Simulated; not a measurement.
**AlH₂F+ (doublet): from Hartree-Fock to the top rungs, cc-pVDZ**

How much of the correlation energy of AlH₂F+ (doublet) does each wave-function method recover here?

Program: an electronic-structure code, Gaussian basis. Level of theory: cc-pVDZ, core rule «outside noble gas», up to 6 orbitals frozen. These are calculated values, not measurements.

To be run: UHF; CCSD(T) on ROHF; CCSD(T) on UHF; BCCD(T) on ROHF; CISD as a restricted active space (open shells left free, so some higher excitations enter); CCSDT(Q) on ROHF; CCSDT(Q) on UHF.

44 further runs of the same task are left out: 16 for a known fault of the program, 11 that didn't finish, 17 set aside as unsound or not needed. Runs told in other sessions of the task aren't counted.

## 1. The system

The geometry is a PBE0/def2-TZVP stationary point (not a proven minimum) of the parent state, kept for this charge and spin.

4 atoms, charge 1, spin multiplicity 2.

Atoms are counted from 1 here; the program's logs count them from 0.

Bond lengths: Al1–F2 1.669 Å, Al1–H3 1.928 Å, Al1–H4 1.928 Å. Angles: F2–Al1–H3 80.3°, F2–Al1–H4 80.3°, H3–Al1–H4 160.7°.


## 2. UHF

Input file in.yaml:

```yaml
crystal:
  periodic: [false, false, false]
  atoms:
    - {symbol: Al, position_ang: [0.000000, 0.000000, 0.674065]}
    - {symbol: F, position_ang: [0.000000, 0.000000, -0.994493]}
    - {symbol: H, position_ang: [0.000000, -1.900804, 0.350451]}
    - {symbol: H, position_ang: [0.000000, 1.900804, 0.350450]}
basis:
  gaussian: {orbitals: cc-pVDZ}
total_charge: 1
magnetization: {spin_polarized: true, initial_magnetization: 1}
hamiltonian: {xc: hf}
output: {orbitals: {seedname: orbitals}}
```

Command:

```console
$ dft run in.yaml --threads 1 --pin off --events-out ev --progress --plain --max-ram 2393MiB
```

Output:

```text
Functional definition: HF
  name "HF"
  cite "Fock, Z. Phys. 61, 126 (1930) doi:10.1007/BF01340294"
  parent pbe
  exchange = exact_x
  correlation = 0
393 factors; integrals over basis functions are off by at most 1.3e-3 eV
mean field evaluation 1: about -9300.2606 eV, gradient 4.8e1 eV
mean field evaluation 2: about -9300.3255 eV, gradient 4.8e1 eV
mean field evaluation 4: about -9309.1096 eV, gradient 3.7e0 eV
mean field evaluation 8: about -9309.8250 eV, gradient 5.4e-1 eV
mean field evaluation 16: about -9309.8761 eV, gradient 1.2e-4 eV
mean field evaluation 32: about -9309.8761 eV, gradient 5.3e-5 eV
mean field evaluation 64: about -9303.0064 eV, gradient 1.6e1 eV
mean field evaluation 96: about -9304.3597 eV, gradient 2.3e0 eV
mean field evaluation 128: about -9302.7449 eV, gradient 7.6e0 eV
mean field -9309.87612580 eV, -342.1316371625 hartree, gradient 2.5e-5 eV, S^2 1.280134; 4 other end points of the search recorded, 0 dependent functions left out
reference -9309.87612580 eV, -342.1316371625 hartree; 12, 11 occupied and 30, 31 virtual orbitals, 393 factors
Total energy: -9309.87612580 eV, -342.1316371625 hartree
```

Wall time 0.66 s (1 thread of Arm Neoverse V2, shared host).

From the report: ⟨S²⟩ of the determinant 1.280 (pure doublet: 0.75). The determinant of HF (⟨S²⟩ 1.28) is far from a pure spin state, so its energy mixes those of several spin states; that is harmless only where they are near-degenerate.

## 3. CCSD(T) on ROHF

in.yaml: that of step 2 with these lines changed.

```diff
@@ -10,4 +10,3 @@
 total_charge: 1
-magnetization: {spin_polarized: true, initial_magnetization: 1}
-hamiltonian: {xc: hf}
-output: {orbitals: {seedname: orbitals}}
+magnetization: {spin_polarized: false, initial_magnetization: 1}
+correlation: {method: ccsd_t, electrons: outside_noble_gas}
```

Launched as before.

Output, shortened:

```text
Functional definition: HF
  name "HF"
  cite "Fock, Z. Phys. 61, 126 (1930) doi:10.1007/BF01340294"
  parent pbe
[...]
393 factors; integrals over basis functions are off by at most 1.3e-3 eV
[...]
mean field -9308.97367210 eV, -342.0984726006 hartree, gradient 2.8e-6 eV, S^2 0.750000; 8 other end points of the search recorded, 0 dependent functions left out
[...]
determinant -9308.97367210 eV, -342.0984726006 hartree, with singles and doubles -9316.52343912 eV, -342.3759214212 hartree
determinant -9308.58024692 eV, -342.0840144920 hartree, with singles and doubles -9316.63358827 eV, -342.3799693277 hartree
determinant -9306.79352804 eV, -342.0183537844 hartree, with singles and doubles -9315.08194552 eV, -342.3229475085 hartree
determinant -9306.64670636 eV, -342.0129581870 hartree, with singles and doubles -9313.15247465 eV, -342.2520407620 hartree
[...]
determinant -9308.31720009 eV, -342.0743476993 hartree, with singles and doubles -9316.65313953 eV, -342.3806878235 hartree
determinant -9308.31720009 eV, -342.0743476993 hartree, with singles and doubles -9316.66070245 eV, -342.3809657556 hartree
unrestricted determinant -9309.87612580 eV, -342.1316371625 hartree, S^2 1.2801
6 core orbitals not correlated: weight in the atoms' cores, before any rotation towards them, 1.000 or more for the frozen orbitals, at most 0.000 for the correlated occupied ones
reference -9308.58024692 eV, -342.0840144920 hartree; 6, 5 occupied and 30, 31 virtual orbitals, 393 factors
second order -7.18381873 eV of doubles, -0.26079732 eV of singles
cycle   1  -7.44493029 eV  change   -4.5e-1 eV  update   1.1e-1
[...]
cycle  17  -8.05953333 eV  change   -1.3e-6 eV  update   1.9e-6
perturbative correction -0.21391244 eV, -0.0078611373 hartree
WARN: these amplitudes may be one of several solutions (largest doubles amplitude 0.19, level shift 2.61 eV)
Total energy: -9316.85369269 eV, -342.3880580161 hartree
```

Run time: 5.5 s. Hardware: 1 thread of Arm Neoverse V2, shared host.

From the report: correlation -8.2734 eV; T1 0.053; largest double amplitude 0.19. The report flags that the cluster equations may have other roots.

## 4. CCSD(T) on UHF

in.yaml: that of step 3 with these lines changed.

```diff
@@ -10,3 +10,3 @@
 total_charge: 1
-magnetization: {spin_polarized: false, initial_magnetization: 1}
+magnetization: {spin_polarized: true, initial_magnetization: 1}
 correlation: {method: ccsd_t, electrons: outside_noble_gas}
```

Launched as before.

Output, shortened:

```text
Functional definition: HF
  name "HF"
  cite "Fock, Z. Phys. 61, 126 (1930) doi:10.1007/BF01340294"
  parent pbe
[...]
393 factors; integrals over basis functions are off by at most 1.3e-3 eV
[...]
mean field -9309.87612580 eV, -342.1316371625 hartree, gradient 4.4e-6 eV, S^2 1.280134; 8 other end points of the search recorded, 0 dependent functions left out
determinant -9309.87612580 eV, -342.1316371625 hartree, with singles and doubles -9316.55663087 eV, -342.3771411955 hartree
determinant -9309.25553281 eV, -342.1088307907 hartree, with singles and doubles -9316.03733041 eV, -342.3580572555 hartree
determinant -9306.98280616 eV, -342.0253096269 hartree, with singles and doubles -9315.08654414 eV, -342.3231165048 hartree
determinant -9306.74239855 eV, -342.0164748102 hartree, with singles and doubles -9313.15385119 eV, -342.2520913489 hartree
determinant -9309.87612580 eV, -342.1316371625 hartree, with singles and doubles -9316.66160673 eV, -342.3809989871 hartree
determinant -9309.25553281 eV, -342.1088307907 hartree, with singles and doubles -9316.49642493 eV, -342.3749286682 hartree
determinant -9308.98183043 eV, -342.0987724138 hartree, with singles and doubles -9316.46471663 eV, -342.3737634095 hartree
6 core orbitals not correlated: weight in the atoms' cores, before any rotation towards them, 1.000 or more for the frozen orbitals, at most 0.000 for the correlated occupied ones
reference -9309.87612580 eV, -342.1316371625 hartree; 6, 5 occupied and 30, 31 virtual orbitals, 393 factors
second order -6.21187215 eV of doubles, -0.00000000 eV of singles
cycle   1  -6.78548013 eV  change    7.9e-7 eV  update   3.8e-6
perturbative correction -0.17977523 eV, -0.0066066177 hartree
Total energy: -9316.84138116 eV, -342.3876055756 hartree
```

It took 3.8 s on 1 thread of Arm Neoverse V2, shared host.

From the report: ⟨S²⟩ of the determinant 1.280 (pure doublet: 0.75); correlation -6.9653 eV; T1 0.065; largest double amplitude 0.17. The determinant of CCSD(T) (⟨S²⟩ 1.28) is far from a pure spin state, so its energy mixes those of several spin states; high orders of coupled cluster remove much of that, low ones don't.

## 5. BCCD(T) on ROHF

in.yaml: that of step 4 with these lines changed.

```diff
@@ -10,3 +10,3 @@
 total_charge: 1
-magnetization: {spin_polarized: true, initial_magnetization: 1}
-correlation: {method: ccsd_t, electrons: outside_noble_gas}
+magnetization: {spin_polarized: false, initial_magnetization: 1}
+correlation: {method: bccd_t, electrons: outside_noble_gas}
```

The command is unchanged.

Output, shortened:

```text
Functional definition: HF
  name "HF"
  cite "Fock, Z. Phys. 61, 126 (1930) doi:10.1007/BF01340294"
  parent pbe
[...]
393 factors; integrals over basis functions are off by at most 1.3e-3 eV
[...]
mean field -9308.97367210 eV, -342.0984726006 hartree, gradient 2.8e-6 eV, S^2 0.750000; 8 other end points of the search recorded, 0 dependent functions left out
[...]
determinant -9308.97367210 eV, -342.0984726006 hartree, with singles and doubles -9316.52343912 eV, -342.3759214212 hartree
determinant -9308.58024692 eV, -342.0840144920 hartree, with singles and doubles -9316.63358827 eV, -342.3799693277 hartree
determinant -9306.79352804 eV, -342.0183537844 hartree, with singles and doubles -9315.08194552 eV, -342.3229475085 hartree
determinant -9306.64670636 eV, -342.0129581870 hartree, with singles and doubles -9313.15247465 eV, -342.2520407620 hartree
[...]
determinant -9308.31720009 eV, -342.0743476993 hartree, with singles and doubles -9316.65313953 eV, -342.3806878235 hartree
determinant -9308.31720009 eV, -342.0743476993 hartree, with singles and doubles -9316.66070245 eV, -342.3809657556 hartree
unrestricted determinant -9309.87612580 eV, -342.1316371625 hartree, S^2 1.2801
6 core orbitals not correlated: weight in the atoms' cores, before any rotation towards them, 1.000 or more for the frozen orbitals, at most 0.000 for the correlated occupied ones
reference -9308.58024692 eV, -342.0840144920 hartree; 6, 5 occupied and 30, 31 virtual orbitals, 393 factors
second order -7.18381873 eV of doubles, -0.26079732 eV of singles
cycle   1  -8.05060035 eV  change    8.9e-3 eV  update   2.4e-2
[...]
cycle  15  -8.03871302 eV  change    2.2e-6 eV  update   1.9e-6
perturbative correction -0.23206871 eV, -0.0085283678 hartree
WARN: these amplitudes may be one of several solutions (largest doubles amplitude 0.18, level shift 2.61 eV)
Total energy: -9316.85102865 eV, -342.3879601144 hartree
```

Wall time 5.5 s (1 thread of Arm Neoverse V2, shared host).

From the report: correlation -8.2708 eV; largest double amplitude 0.18. The report flags that the cluster equations may have other roots.

## 6. CISD as a restricted active space (open shells left free, so some higher excitations enter)

in.yaml: that of step 5 with these lines changed.

```diff
@@ -11,2 +11,2 @@
 magnetization: {spin_polarized: false, initial_magnetization: 1}
-correlation: {method: bccd_t, electrons: outside_noble_gas}
+correlation: {active_space: {ras: {orbitals: [5, 1, 30], electrons: 11, max_holes: 2, max_particles: 2}, fixed_orbitals: true}}
```

Same command.

Output:

```text
Functional definition: HF
  name "HF"
  cite "Fock, Z. Phys. 61, 126 (1930) doi:10.1007/BF01340294"
  parent pbe
  exchange = exact_x
  correlation = 0
393 factors; integrals over basis functions are off by at most 1.3e-3 eV
mean field evaluation 1: about -9300.1723 eV, gradient 6.8e1 eV
mean field evaluation 2: about -9300.2363 eV, gradient 6.7e1 eV
mean field evaluation 4: about -9308.0934 eV, gradient 1.5e1 eV
mean field evaluation 8: about -9308.5784 eV, gradient 4.0e-1 eV
mean field evaluation 16: about -9308.5802 eV, gradient 2.3e-3 eV
mean field evaluation 32: about -9308.9502 eV, gradient 7.7e-1 eV
mean field evaluation 64: about -9303.0985 eV, gradient 3.3e1 eV
mean field evaluation 96: about -9308.9718 eV, gradient 2.2e-1 eV
mean field evaluation 128: about -9308.0705 eV, gradient 1.5e1 eV
mean field -9308.97367210 eV, -342.0984726006 hartree, gradient 2.8e-6 eV, S^2 0.750000; 7 other end points of the search recorded, 0 dependent functions left out
reference -9308.97367210 eV, -342.0984726006 hartree; 12, 11 occupied and 30, 31 virtual orbitals, 393 factors
state -9315.82244806 eV, -342.3501604751 hartree
Total energy: -9315.82244806 eV, -342.3501604751 hartree
```

It took 1.8 s on 1 thread of Arm Neoverse V2, shared host.

From the report: 31,235 determinants.

## 7. CCSDT(Q) on ROHF

in.yaml: that of step 6 with these lines changed.

```diff
@@ -11,2 +11,2 @@
 magnetization: {spin_polarized: false, initial_magnetization: 1}
-correlation: {active_space: {ras: {orbitals: [5, 1, 30], electrons: 11, max_holes: 2, max_particles: 2}, fixed_orbitals: true}}
+correlation: {method: ccsdt_q, electrons: outside_noble_gas}
```

The command is unchanged.

Output, shortened:

```text
Functional definition: HF
  name "HF"
  cite "Fock, Z. Phys. 61, 126 (1930) doi:10.1007/BF01340294"
  parent pbe
[...]
767 factors; integrals over basis functions are off by at most 2.1e-7 eV
[...]
mean field -9308.97391992 eV, -342.0984817079 hartree, gradient 2.8e-6 eV, S^2 0.750000; 8 other end points of the search recorded, 0 dependent functions left out
[...]
determinant -9308.97391992 eV, -342.0984817079 hartree, with singles and doubles -9316.52369906 eV, -342.3759309738 hartree
determinant -9308.58049186 eV, -342.0840234935 hartree, with singles and doubles -9316.63385038 eV, -342.3799789602 hartree
determinant -9306.79376742 eV, -342.0183625813 hartree, with singles and doubles -9315.08221524 eV, -342.3229574207 hartree
determinant -9306.64691741 eV, -342.0129659429 hartree, with singles and doubles -9313.15270816 eV, -342.2520493434 hartree
[...]
determinant -9308.31744166 eV, -342.0743565768 hartree, with singles and doubles -9316.65340033 eV, -342.3806974075 hartree
determinant -9308.31744166 eV, -342.0743565768 hartree, with singles and doubles -9316.66096331 eV, -342.3809753419 hartree
unrestricted determinant -9309.87638479 eV, -342.1316466803 hartree, S^2 1.2801
6 core orbitals not correlated: weight in the atoms' cores, before any rotation towards them, 1.000 or more for the frozen orbitals, at most 0.000 for the correlated occupied ones
reference -9308.58049186 eV, -342.0840234935 hartree; 6, 5 occupied and 30, 31 virtual orbitals, 767 factors
second order -7.18386493 eV of doubles, -0.26079874 eV of singles
cycle   1  -7.44494956 eV  change   -4.5e-1 eV  update   1.2e-1
[...]
cycle  25  -8.29566441 eV  change    6.5e-7 eV  update   4.9e-7
perturbative correction -0.01501383 eV, -0.0005517482 hartree
WARN: these amplitudes may be one of several solutions (largest doubles amplitude 0.23, level shift 2.61 eV)
Total energy: -9316.89117010 eV, -342.3894352857 hartree
```

It took 39 s on 1 thread of Arm Neoverse V2, shared host; peak memory 0.49 GiB.

From the report: correlation -8.3107 eV; T1 0.049; largest double amplitude 0.23. The report flags that the cluster equations may have other roots.

## 8. CCSDT(Q) on UHF

in.yaml: that of step 7 with these lines changed.

```diff
@@ -10,3 +10,3 @@
 total_charge: 1
-magnetization: {spin_polarized: false, initial_magnetization: 1}
+magnetization: {spin_polarized: true, initial_magnetization: 1}
 correlation: {method: ccsdt_q, electrons: outside_noble_gas}
```

Same command.

Output, shortened:

```text
Functional definition: HF
  name "HF"
  cite "Fock, Z. Phys. 61, 126 (1930) doi:10.1007/BF01340294"
  parent pbe
[...]
767 factors; integrals over basis functions are off by at most 2.1e-7 eV
[...]
mean field -9309.87638479 eV, -342.1316466803 hartree, gradient 3.8e-6 eV, S^2 1.280139; 8 other end points of the search recorded, 0 dependent functions left out
determinant -9309.87638479 eV, -342.1316466803 hartree, with singles and doubles -9316.55690281 eV, -342.3771511892 hartree
determinant -9309.25579808 eV, -342.1088405391 hartree, with singles and doubles -9316.03759760 eV, -342.3580670746 hartree
determinant -9306.98304016 eV, -342.0253182261 hartree, with singles and doubles -9315.08680870 eV, -342.3231262270 hartree
determinant -9306.74260941 eV, -342.0164825593 hartree, with singles and doubles -9313.15408434 eV, -342.2520999168 hartree
determinant -9309.87638479 eV, -342.1316466803 hartree, with singles and doubles -9316.66186833 eV, -342.3810086007 hartree
determinant -9309.25579808 eV, -342.1088405391 hartree, with singles and doubles -9316.49668011 eV, -342.3749380456 hartree
determinant -9308.98207926 eV, -342.0987815581 hartree, with singles and doubles -9316.46497788 eV, -342.3737730101 hartree
6 core orbitals not correlated: weight in the atoms' cores, before any rotation towards them, 1.000 or more for the frozen orbitals, at most 0.000 for the correlated occupied ones
reference -9309.87638479 eV, -342.1316466803 hartree; 6, 5 occupied and 30, 31 virtual orbitals, 767 factors
second order -6.21189232 eV of doubles, -0.00000000 eV of singles
cycle   1  -6.14458387 eV  change    6.7e-2 eV  update   1.0e-1
[...]
cycle  27  -7.00008935 eV  change    1.3e-6 eV  update   1.1e-6
perturbative correction -0.02392602 eV, -0.0008792652 hartree
Total energy: -9316.90040017 eV, -342.3897744844 hartree
```

It took 21 s on 1 thread of Arm Neoverse V2, shared host; peak memory 0.27 GiB.

From the report: ⟨S²⟩ of the determinant 1.280 (pure doublet: 0.75); correlation -7.0240 eV; T1 0.072; largest double amplitude 0.21. The determinant of CCSDT(Q) (⟨S²⟩ 1.28) is far from a pure spin state, so its energy mixes those of several spin states; high orders of coupled cluster remove much of that, low ones don't.

## 9. All levels against the top one

The yardstick is UCCSDT(Q), where the cluster series has nearly closed. Rows without a time are mean-field rows or come out of runs for another level: lower rungs of the coupled-cluster runs, or the Hartree-Fock search.

Differences are taken before rounding.

```csv
method,energy from the lowest ROHF (meV),from UCCSDT(Q) (meV),time
UHF,-902.5,+7024.3,
RMP2,-7051.2,+875.5,
UMP2,-7114.3,+812.4,
CISD,-6848.8,+1078.0,1.8 s
RCCSD,-7666.1,+260.6,
UCCSD,-7687.9,+238.8,
RCCSD(T),-7880.0,+46.7,5.5 s
UCCSD(T),-7867.7,+59.0,3.8 s
BCCD(T),-7877.4,+49.4,5.5 s
RCCSDT,-7902.5,+24.2,
UCCSDT,-7902.8,+23.9,
RCCSDT(Q),-7917.5,+9.2,39 s
UCCSDT(Q),-7926.7,0,21 s
```

Among the levels timed on like hardware and quicker than the yardstick, those that no quicker one beats, quickest first: CISD (1.8 s, +1078.0 meV); UCCSD(T) (3.8 s, +59.0 meV); RCCSD(T) (5.5 s, +46.7 meV).


The program flags RCCSD(T), BCCD(T), RCCSDT(Q) as in doubt (see the logs), so those rows may rest on another solution.

## 10. What came out

| quantity | value |
| --- | --- |
| UCCSDT(Q) from the ROHF energy | -7.9267 eV |
| RMP2 from UCCSDT(Q) | +875.5 meV |
| UMP2 from UCCSDT(Q) | +812.4 meV |
| RCCSD from UCCSDT(Q) | +260.6 meV |
| RCCSD(T) from UCCSDT(Q) | +46.7 meV |
| UCCSD(T) from UCCSDT(Q) | +59.0 meV |
| RCCSDT(Q) from UCCSDT(Q) | +9.2 meV |
| levels within 1 kcal/mol (43 meV) | RCCSDT, UCCSDT, RCCSDT(Q) |
| T1 diagnostic | 0.053 |

RCCSD(T) misses by +46.7 meV, 0.6 % of the correlation energy. Coupled cluster took another determinant than the lowest Hartree-Fock one. These misses are within one basis, not against nature; the frozen cores of restricted and unrestricted runs differ, which can shift their rows.

With open shells the CI space here admits some higher excitations, so it is larger than plain CISD.

For cost: RCCSD(T) gets within 46.7 meV in 5.5 s, where UCCSDT(Q) took 21 s; the quickest level in the cost chart, CISD, takes 1.8 s and misses by 1078.0 meV.
